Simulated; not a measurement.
**BNH (quartet): trial inputs and their diagnosis**

2 inputs are run for BNH (quartet) as typed; the log has to tell whether the result can be used and what must change.

Computed with an electronic-structure code, Gaussian basis. Level: the settings change from run to run.

18 further runs of the same task are left out: 9 that didn't finish, 9 set aside as unsound or not needed.

## Step 1: What is computed

The geometry is a PBE0/def2-TZVP stationary point (not a proven minimum).

3 atoms, charge 0, spin multiplicity 4.

Atoms are counted from 1 here; the program's logs count them from 0.

Bond lengths: B1–N2 1.503 Å, B1–H3 1.206 Å. Angles: N2–B1–H3 117.0°.

## Step 2: Input 1

in.yaml

```yaml
crystal:
  periodic: [false, false, false]
  atoms:
    - {symbol: B, position_ang: [0.000000, -0.185227, 0.772970]}
    - {symbol: N, position_ang: [0.000000, 0.087426, -0.705019]}
    - {symbol: H, position_ang: [0.000000, 0.771807, 1.506451]}
basis:
  gaussian: {orbitals: cc-pVDZ}
magnetization: {spin_polarized: false, initial_magnetization: 4}
correlation: {method: bccd, electrons: all}
scf: {lower_state_search: off}
```

Launch:

```
> dft run in.yaml --threads 1 --pin off --events-out ev --progress --plain --max-ram 2393MiB
```

What it wrote:

```text
Error: a molecule whose nuclei and cores have a total charge of 13 cannot have a net charge of 0 together with 4 unpaired electrons
```

It took 0.03 s on 1 thread of Arm Neoverse V1, shared host.

Diagnosis: The run was refused. The number of unpaired electrons doesn't fit the electron count. To mend it, make charge and initial_magnetization agree.

## Step 3: Input 2

in.yaml

```yaml
crystal:
  periodic: [false, false, false]
  atoms:
    - {symbol: B, position_ang: [0.000000, -0.185227, 0.772970]}
    - {symbol: N, position_ang: [0.000000, 0.087426, -0.705019]}
    - {symbol: H, position_ang: [0.000000, 0.771807, 1.506451]}
basis:
  gaussian: {orbitals: aug-cc-pVTZ}
magnetization: {spin_polarized: false, initial_magnetization: 3}
correlation: {method: ccsdtq, electrons: all}
scf: {lower_state_search: full}
output: {forces: true}
```

Launched as before.

What it wrote:

```text
Functional definition: HF
  name "HF"
  cite "Fock, Z. Phys. 61, 126 (1930) doi:10.1007/BF01340294"
  parent pbe
  exchange = exact_x
  correlation = 0
1346 factors; integrals over basis functions are off by at most 2.0e-7 eV
mean field evaluation 1: about -2164.1746 eV, gradient 1.1e1 eV
mean field evaluation 2: about -2164.1751 eV, gradient 1.1e1 eV
mean field evaluation 4: about -2165.7705 eV, gradient 1.6e0 eV
mean field evaluation 8: about -2165.8326 eV, gradient 4.1e-1 eV
mean field evaluation 16: about -2165.8416 eV, gradient 2.0e-6 eV
mean field evaluation 32: about -2134.1000 eV, gradient 5.9e1 eV
mean field evaluation 64: about -2165.8416 eV, gradient 2.0e-5 eV
mean field evaluation 96: about -2131.8372 eV, gradient 7.6e1 eV
mean field evaluation 128: about -2129.7775 eV, gradient 7.3e1 eV
mean field evaluation 160: about -2164.0892 eV, gradient 6.5e-4 eV
mean field evaluation 192: about -2163.3898 eV, gradient 1.1e-1 eV
mean field evaluation 224: about -2163.1287 eV, gradient 5.3e0 eV
mean field -2165.84157858 eV, -79.5932099527 hartree, gradient 2.0e-6 eV, S^2 3.750000; 11 other end points of the search recorded, 0 dependent functions left out
mean field evaluation 256: about -2166.0218 eV, gradient 2.5e-1 eV
determinant -2165.84157858 eV, -79.5932099527 hartree, with singles and doubles -2172.95216558 eV, -79.8545192052 hartree
determinant -2164.08921746 eV, -79.5288118693 hartree, with singles and doubles -2171.46813039 eV, -79.7999819177 hartree
determinant -2163.38973819 eV, -79.5031064802 hartree, with singles and doubles -2170.74741794 eV, -79.7734962237 hartree
determinant -2163.37802983 eV, -79.5026762060 hartree, with singles and doubles -2170.92261630 eV, -79.7799346449 hartree
reference -2165.84157858 eV, -79.5932099527 hartree; 8, 5 occupied and 107, 110 virtual orbitals, 1346 factors
```

Wall time 99 s (1 thread of Arm Neoverse V1, shared host).

Diagnosis: The run was cut at its time limit. The job is too large for the time given. Cure: a smaller basis or space, or a lower level; a longer limit helps only where the log shows it near its end.

## Step 4: How the runs ended

| input | level | ended | cause | time |
| --- | --- | --- | --- | --- |
| 1 | BCCD on ROHF/cc-pVDZ | refused | the number of unpaired electrons doesn't fit the electron count | 0.03 s |
| 2 | CCSDTQ on ROHF/aug-cc-pVTZ | cut at its time limit | the job is too large for the time given | 99 s |

1 refused, 1 cut at its time limit.
